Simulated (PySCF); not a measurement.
**H2O (water): wB97X-V/6-31G**

Aim: the energy change on altering one bond length of H2O (water) at wB97X-V/6-31G, from 2 runs. 

The calculation is run with PySCF 2.14.0.

8 further runs of the same task are left out: 8 set aside as unsound or not needed.

**What was measured.**

From NIST CCCBDB, for the gas: dipole moment 1.85 D.

The runs below are set against these values where they give the same quantity.

### Step 1. The system as given

The species is H2O (3 atoms), meant as a singlet with charge 0. SMILES: `O`. The shape is that of a PBE0-D4/def2-TZVP optimisation.

Bond lengths: O1–H2 0.960 Å, O1–H3 0.960 Å. Angles: H2–O1–H3 105.1°.

### Step 2. A single-point energy at wB97X-V/6-31G

The input, geometry.xyz:

```xyz
3
H2O
O     -0.302700     0.200200    -0.140600
H      0.466500     0.548400     0.315300
H     -0.163800    -0.748600    -0.174700
```

The input, calc.py:

```python
from pyscf import gto, dft

mol = gto.M(
    atom='geometry.xyz',
    basis='6-31g',
    verbose=3,
    max_memory=1860,
    spin=0,
)

calc0 = dft.RKS(mol)
calc0.xc = 'wb97x-v'
calc0.grids.level = 5
calc0.conv_tol = 1e-10
calc0.nlcgrids.level = 1
calc0.kernel()
if not calc0.converged:
    calc0 = calc0.newton().run(calc0.mo_coeff, calc0.mo_occ)

e_final = calc0.e_tot
print('E = %.10f Eh' % e_final)
```

Run with:

```sh
OMP_NUM_THREADS=1 python calc.py
```

Log:

```text
converged SCF energy = -76.3542313848828
E = -76.3542313849 Eh
```

Run time: 5.1 s. Hardware: 1 thread of Intel Xeon Platinum 8375C at 2.90GHz (Ice Lake), shared host; peak memory 0.15 GiB.

### Step 3. The distorted shape

The input, input.py:

```python
from pyscf import gto, dft

mol = gto.M(
    atom='''
O   -0.469374   1.338718  -0.099682
H    0.299826   1.686918   0.356218
H   -0.163800  -0.748600  -0.174700
''',
    spin=0,
    basis='6-31g',
    verbose=4,
    max_memory=1860,
)

mf = dft.RKS(mol)
mf.xc = 'wb97x-v'
mf.conv_tol = 1e-10
mf.nlcgrids.level = 1
mf.grids.level = 5
mf.kernel()
if not mf.converged:
    mf = mf.newton().run(mf.mo_coeff, mf.mo_occ)

etot = mf.e_tot
print(f'total energy: {etot:.8f} hartree')
```

Run with:

```sh
OMP_NUM_THREADS=1 python input.py
```

Log:

```text
PySCF version 2.14.0

[INPUT] num. atoms = 3
[INPUT] num. electrons = 10
[INPUT] charge = 0
[INPUT] spin (= nelec alpha-beta = 2S) = 0
[INPUT] symmetry False subgroup None
[INPUT] Mole.unit = angstrom
[INPUT] Symbol           X                Y                Z      unit          X                Y                Z       unit  Magmom
[INPUT]  1 O     -0.469374000000   1.338718000000  -0.099682000000 AA   -0.886988309992   2.529810378025  -0.188371679549 Bohr   0.0
[INPUT]  2 H      0.299826000000   1.686918000000   0.356218000000 AA    0.566589025024   3.187813014599   0.673154460640 Bohr   0.0
[INPUT]  3 H     -0.163800000000  -0.748600000000  -0.174700000000 AA   -0.309537139204  -1.414648976849  -0.330135153962 Bohr   0.0

nuclear repulsion = 6.62604287675883
number of shells = 9
number of NR pGTOs = 30
number of NR cGTOs = 13
basis = 6-31g
ecp = {}

******** <class 'pyscf.dft.rks.RKS'> ********
method = RKS
initial guess = minao
damping factor = 0
level_shift factor = 0
DIIS = <class 'pyscf.scf.diis.CDIIS'>
diis_start_cycle = 1
diis_space = 8
diis_damp = 0
SCF conv_tol = 1e-10
SCF conv_tol_grad = None
SCF max_cycles = 50
direct_scf = True
direct_scf_tol = 1e-13
XC library pyscf.dft.libxc version 7.0.0
    S. Lehtola, C. Steigemann, M. J.T. Oliveira, and M. A.L. Marques.,  SoftwareX 7, 1–5 (2018)
XC functionals = wb97x-v
    N. Mardirossian and M. Head-Gordon.,  Phys. Chem. Chem. Phys. 16, 9904-9924 (2014)
radial grids:
    Treutler-Ahlrichs [JCP 102, 346 (1995); DOI:10.1063/1.469408] (M4) radial grids

becke partition: Becke, JCP 88, 2547 (1988); DOI:10.1063/1.454033
pruning grids: <function nwchem_prune>
grids dens level: 5
symmetrized grids: False
atomic radii adjust function: <function treutler_atomic_radii_adjust>
** Following is NLC and NLC Grids **
NLC functional = wb97x-v
radial grids:
    Treutler-Ahlrichs [JCP 102, 346 (1995); DOI:10.1063/1.469408] (M4) radial grids

becke partition: Becke, JCP 88, 2547 (1988); DOI:10.1063/1.454033
pruning grids: <function nwchem_prune>
grids dens level: 1
symmetrized grids: False
atomic radii adjust function: <function treutler_atomic_radii_adjust>
small_rho_cutoff = 0
Set gradient conv threshold to 1e-05
Initial guess from minao.
tot grids = 90064
tot grids = 10128
init E= -75.8629574055156
  HOMO = -0.41893374191163  LUMO = -0.175080532723055  gap/eV = 6.63558
cycle= 1 E= -75.8868994441679  delta_E= -0.0239  |g|= 0.887  |ddm|= 1.18
  HOMO = -0.0176179059908148  LUMO = 0.0329015541048676  gap/eV = 1.37470
cycle= 2 E= -75.4306035584789  delta_E= 0.456  |g|=  1.6  |ddm|= 1.87
  HOMO = -0.34133531201696  LUMO = -0.115910196670258  gap/eV = 6.13413
cycle= 3 E= -76.1495644645616  delta_E= -0.719  |g|= 0.0793  |ddm|= 1.23
  HOMO = -0.368949285070458  LUMO = -0.0948904826534864  gap/eV = 7.45752
cycle= 4 E= -76.1495347724842  delta_E= 2.97e-05  |g|= 0.112  |ddm|= 0.137
  HOMO = -0.385456991817285  LUMO = -0.0885755798414649  gap/eV = 8.07855
cycle= 5 E= -76.1520145756169  delta_E= -0.00248  |g|= 0.0457  |ddm|= 0.0462
  HOMO = -0.395344922551118  LUMO = -0.0884774375418682  gap/eV = 8.35029
cycle= 6 E= -76.1524937829519  delta_E= -0.000479  |g|= 0.0026  |ddm|= 0.0291
  HOMO = -0.396167930891976  LUMO = -0.0882828966497664  gap/eV = 8.37798
cycle= 7 E= -76.1524952292926  delta_E= -1.45e-06  |g|= 0.000462  |ddm|= 0.00206
  HOMO = -0.396069334176805  LUMO = -0.0882730923304456  gap/eV = 8.37556
cycle= 8 E= -76.1524952813929  delta_E= -5.21e-08  |g|= 2.07e-05  |ddm|= 0.00033
  HOMO = -0.396065054045268  LUMO = -0.0882745900429409  gap/eV = 8.37541
cycle= 9 E= -76.1524952818612  delta_E= -4.68e-10  |g|= 4.53e-06  |ddm|= 6.1e-05
  HOMO = -0.39606561956647  LUMO = -0.0882753015390481  gap/eV = 8.37540
cycle= 10 E= -76.1524952818918  delta_E= -3.05e-11  |g|= 1.68e-06  |ddm|= 1.42e-05
  HOMO = -0.396064865729656  LUMO = -0.0882751459489652  gap/eV = 8.37538
Extra cycle  E= -76.1524952818922  delta_E= -3.98e-13  |g|= 2.48e-06  |ddm|= 3.24e-06
converged SCF energy = -76.1524952818922
total energy: -76.15249528 hartree
```

It took 6 s on 1 thread of Intel Xeon Platinum 8375C at 2.90GHz (Ice Lake), shared host; peak memory 0.15 GiB.

### Step 4. What came out

Level: wB97X-V/6-31G.

| quantity | value |
| --- | --- |
| first shape: total energy | -76.35423 Eh |
| first shape: dipole moment | 2.50 D |
| first shape: HOMO energy | -10.93 eV |
| first shape: LUMO energy | 4.33 eV |
| first shape: HOMO–LUMO gap | 15.26 eV |
| distorted shape: total energy | -76.15250 Eh |
| distorted shape: dipole moment | 2.25 D |
| distorted shape: HOMO energy | -10.78 eV |
| distorted shape: LUMO energy | -2.40 eV |
| distorted shape: HOMO–LUMO gap | 8.38 eV |
| energy change with the O1–H3 bond stretched from 0.960 to 2.111 Å | 5.490 eV |

**Reading.** With the O1–H3 bond stretched from 0.960 to 2.111 Å the energy rises by 5.49 eV (530 kJ/mol). The first shape isn't relaxed at this level, so the change isn't measured from a minimum. A restricted reference can't describe the breaking bond well at this length. Mulliken charges (first shape) run from -0.72 on O1 to +0.36 on H2; they depend strongly on the basis. The measured dipole moment is 1.85 D (NIST CCCBDB); the computed value is 0.65 D (35 %) too high. Mulliken charges (distorted shape) run from -0.50 on O1 to +0.35 on H2.
